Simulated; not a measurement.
With PBE (plane waves, PAW), TaRh3 in the Cu3Au type structure (Pm-3m) relaxes to a = 3.892 Å. Rh has 12 nearest neighbours from 2.75 Å (cuboctahedral). Against the elements it lies at -610 meV/atom, with no fitted shifts.

Electronic character: metallic (no gap).

An equation-of-state fit gives a bulk modulus of 262 GPa.

Measured, for comparison: ΔH_f (eV/atom) -0.15 [room temperature; 298 K; as given in Amanda Wang, Ryan Kingsbury, Matthew McDermott et al., Scientific Reports (2021), doi:10.1038/s41598-021-94550-5] against -0.61. The calculation is for a static lattice.

The workflow started from an entry of the Crystallography Open Database (COD). Whether it is the stable phase at ambient conditions was not checked. The PBE relaxation kept the symmetry of its start; its stability against distortions is not shown here. No spin polarisation was allowed. The references are the lowest solids computed at this level, not always the standard phases. Spin–orbit coupling is left out wherever it is not named.

Potentials: the later of the program's two PAW sets.
